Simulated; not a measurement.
**BSiP+ (doublet): inputs that go wrong**

3 inputs are run for BSiP+ (doublet) as typed; the log has to tell whether the result can be used and what must change.

Method: the settings change from run to run; program: unnamed code, Gaussian basis.

29 further runs of the same task are left out: 5 for a known fault of the program, 9 that didn't finish, 15 set aside as unsound or not needed. Runs told in other sessions of the task aren't counted.

### 1 The geometry

The geometry is a PBE0/def2-TZVP stationary point (not a proven minimum) of the parent state, kept for this charge and spin.

3 atoms, charge 1, spin multiplicity 2.

Atoms are counted from 1 here; the program's logs count them from 0.

Bond lengths: B1–P2 1.813 Å, B1–Si3 2.032 Å, P2–Si3 2.135 Å. Angles: P2–B1–Si3 67.2°, B1–P2–Si3 61.3°, B1–Si3–P2 51.5°.

### 2 Try 1

in.yaml reads:

```yaml
crystal:
  periodic: [false, false, false]
  atoms:
    - {symbol: B, position_ang: [0.000000, -1.336957, 0.188448]}
    - {symbol: P, position_ang: [0.000000, 0.294228, 0.979363]}
    - {symbol: Si, position_ang: [0.000000, 0.190151, -1.152618]}
basis:
  gaussian: {orbitals: cc-pVDZ}
total_charge: 1
magnetization: {spin_polarized: false, initial_magnetization: 1}
correlation: {method: fic_mrcisd_q, electrons: outside_noble_gas, active_space: {window: {electrons: 3, orbitals: 3}, states: [{multiplicity: 2, irrep: Sigma, weights: [1]}]}}
scf: {lower_state_search: off}
```

The run is started by

```console
> dft run in.yaml --threads 1 --pin off --events-out ev --progress --plain --max-ram 2393MiB
```

Output:

```text
Functional definition: HF
  name "HF"
  cite "Fock, Z. Phys. 61, 126 (1930) doi:10.1007/BF01340294"
  parent pbe
  exchange = exact_x
  correlation = 0
these checks for a lower state are left out or cut short: stability, starts, cluster_reference, orbital_swaps, neighbouring_geometries, increment
the irreps are read with x along [0.000, 1.000, 0.000], y along [0.000, 0.000, 1.000] and z along [1.000, 0.000, 0.000] of the geometry given
958 factors; integrals over basis functions are off by at most 1.7e-7 eV
mean field evaluation 1: about -17792.3232 eV, gradient 1.7e1 eV
mean field evaluation 2: about -17792.8076 eV, gradient 1.7e1 eV
mean field evaluation 4: about -17794.2490 eV, gradient 2.4e0 eV
mean field evaluation 8: about -17794.3941 eV, gradient 1.0e0 eV
mean field evaluation 16: about -17794.4995 eV, gradient 7.9e-2 eV
mean field -17794.49969117 eV, -653.9358021055 hartree, gradient 3.4e-6 eV, S^2 0.750000; 0 other end points of the search recorded, 0 dependent functions left out
reference -17794.49969117 eV, -653.9358021055 hartree; 17, 16 occupied and 33, 34 virtual orbitals, 958 factors
Error: the irrep Sigma is not accepted for these orbitals, which take A', A'', or 1 to 2
```

It took 0.78 s on 1 thread of Arm Neoverse V1, shared host.

**Diagnosis.** The run stopped with an error. The symmetry label isn't among those of the (sub)group in which the program labels its orbitals. Fix: name an irrep that the log lists.

### 3 Try 2

in.yaml reads:

```yaml
crystal:
  periodic: [false, false, false]
  atoms:
    - {symbol: B, position_ang: [0.000000, -1.336957, 0.188448]}
    - {symbol: P, position_ang: [0.000000, 0.294228, 0.979363]}
    - {symbol: Si, position_ang: [0.000000, 0.190151, -1.152618]}
basis:
  gaussian: {orbitals: cc-pVDZ}
total_charge: 1
magnetization: {spin_polarized: false, initial_magnetization: 1}
hamiltonian: {xc: r2scan}
correlation: {active_space: {window: {electrons: 3, orbitals: 3}}}
```

The command is unchanged.

Output:

```text
Error: invalid value for `correlation.active_space`: it starts from restricted Hartree–Fock orbitals; set hamiltonian.xc: hf without magnetization.spin_polarized
```

Run time: 0.03 s. Hardware: 1 thread of Arm Neoverse V1, shared host.

**Diagnosis.** The run was refused. An active space is asked on a functional's orbitals. Fix: start from Hartree-Fock.

### 4 Try 3

in.yaml reads:

```yaml
crystal:
  periodic: [false, false, false]
  atoms:
    - {symbol: B, position_ang: [0.000000, -1.336957, 0.188448]}
    - {symbol: P, position_ang: [0.000000, 0.294228, 0.979363]}
    - {symbol: Si, position_ang: [0.000000, 0.190151, -1.152618]}
basis:
  gaussian: {orbitals: STO-3G, fitting: {mean_field: def2-universal-jkfit}}
total_charge: 1
magnetization: {spin_polarized: false, initial_magnetization: 1}
hamiltonian: {xc: pbe0}
correlation: {method: fic_mrcisd_q, electrons: outside_noble_gas, active_space: {window: {electrons: 3, orbitals: 3}}}
scf: {lower_state_search: off}
```

Same command.

Output:

```text
Error: invalid value for `correlation.active_space`: it starts from restricted Hartree–Fock orbitals; set hamiltonian.xc: hf without magnetization.spin_polarized
```

Run time: 0.03 s. Hardware: 1 thread of Arm Neoverse V1, shared host.

Diagnosis: The run was refused. An active space is asked on a functional's orbitals. Fix: start from Hartree-Fock.

### 5 Summary

```tsv
try	level	ended	cause	time
1	MRCISD+Q(3,3)/cc-pVDZ	stopped by an error	the symmetry label isn't among those of the (sub)group in which the program labels its orbitals	0.78 s
2	CASSCF(3,3)/cc-pVDZ	refused	an active space is asked on a functional's orbitals	0.03 s
3	MRCISD+Q(3,3)/STO-3G	refused	an active space is asked on a functional's orbitals	0.03 s
```

1 stopped by an error, 2 refused.
